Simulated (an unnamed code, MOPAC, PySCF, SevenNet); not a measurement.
# Zinc-blende AlAs, lattice constant a

Reference value: 5.649 Å (measured, static lattice: zero-point anharmonic expansion removed; as tabulated in Mejia-Rodriguez and Trickey (2018), arXiv:1807.09216).

```json
[
 {"level (code)": "PM7 semi-empirical Hartree-Fock (MOPAC)", "value (Å)": "5.643", "error (%)": "-0.11"},
 {"level (code)": "SevenNet-0", "value (Å)": "5.728", "error (%)": "+1.40"},
 {"level (code)": "LDA (unnamed code)", "value (Å)": "5.629", "error (%)": "-0.35"},
 {"level (code)": "BLYP (unnamed code)", "value (Å)": "5.796", "error (%)": "+2.60"},
 {"level (code)": "PBE (unnamed code)", "value (Å)": "5.728", "error (%)": "+1.40"},
 {"level (code)": "PBEsol (unnamed code)", "value (Å)": "5.675", "error (%)": "+0.46"},
 {"level (code)": "PBE-D4 (unnamed code)", "value (Å)": "5.664", "error (%)": "+0.27"},
 {"level (code)": "rVV10 (unnamed code)", "value (Å)": "5.751", "error (%)": "+1.81"},
 {"level (code)": "HSE06 (unnamed code)", "value (Å)": "5.682", "error (%)": "+0.58"},
 {"level (code)": "PBE0 (unnamed code)", "value (Å)": "5.680", "error (%)": "+0.55"},
 {"level (code)": "Hartree–Fock (PySCF)", "value (Å)": "5.718 ± 0.02", "error (%)": "+1.22"},
 {"level (code)": "MP2 (PySCF)", "value (Å)": "5.620 ± 0.02", "error (%)": "-0.51"}
]
```

Once the reference is moved by up to 0.10 % (a margin picked here for doubts on the reference and the settings) and values within 0.10 % count as equal, the nearest can be PM7 semi-empirical Hartree-Fock (MOPAC) (-0.11 %) or PBE-D4 (+0.27 %), and also MP2 (-0.51 %) if its value lies near the upper end of its ± bar. Farthest off among them: BLYP (+2.60 %). Within 1 %: PM7 semi-empirical Hartree-Fock (MOPAC), LDA, PBEsol, PBE-D4, HSE06, PBE0, MP2.

A ± on a computed value is a rough bar: the spread of its extrapolation, a floor set from checks against published values, or a statistical error. PM7 semi-empirical Hartree-Fock (MOPAC): the method was fitted mainly to molecules. PM7 semi-empirical Hartree-Fock (MOPAC): the run uses a supercell at the zone centre in place of a k mesh. Cutoffs and k meshes differ between the levels. The unnamed code's density-functional and Hartree–Fock values are scalar-relativistic unless marked +SOC, with PAW data made under PBE.

Machine-learned potentials (SevenNet-0) are trained on DFT data: a solid inside that data is no test of them.

Differences are worked out from the printed values.

The unnamed code is a program for electronic structure.
